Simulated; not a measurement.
We consider chalcopyrite AgGaSe2, described by PBEsol (plane waves, PAW).

Run with plane-wave cutoff 520 eV, 8×8×8 k mesh, Fermi–Dirac smearing 0.01 eV, no spin polarisation, scalar-relativistic PAW data made under PBE.

Properties against volume:

Shape and atoms are relaxed at each volume.

```json
[
 {"V (Å³/atom)": "23.319", "P (GPa)": "2.71", "direct gap at Γ (eV)": "0.341", "c (Å)": "10.901", "a (Å)": "5.850"},
 {"V (Å³/atom)": "23.805", "P (GPa)": "1.28", "direct gap at Γ (eV)": "0.283", "c (Å)": "11.015", "a (Å)": "5.880"},
 {"V (Å³/atom)": "24.291", "P (GPa)": "0.00", "direct gap at Γ (eV)": "0.229", "c (Å)": "11.104", "a (Å)": "5.916"},
 {"V (Å³/atom)": "24.777", "P (GPa)": "-1.14", "direct gap at Γ (eV)": "0.178", "c (Å)": "11.191", "a (Å)": "5.952"},
 {"V (Å³/atom)": "25.263", "P (GPa)": "-2.15", "direct gap at Γ (eV)": "0.132", "c (Å)": "11.277", "a (Å)": "5.987"}
]
```

A straight line through the gaps at Γ against ln V gives a volume deformation potential dE_g(Γ)/d ln V of -2.6 eV: the gap at Γ widens under compression.

Measured, for comparison: band gap 1.83 eV (temperature not stated, not corrected to a static lattice, direct or pseudo-direct at Γ; as tabulated in Ghosh et al. (2024), arXiv:2401.16805).

Spin–orbit coupling is not included; it can close a gap this small.
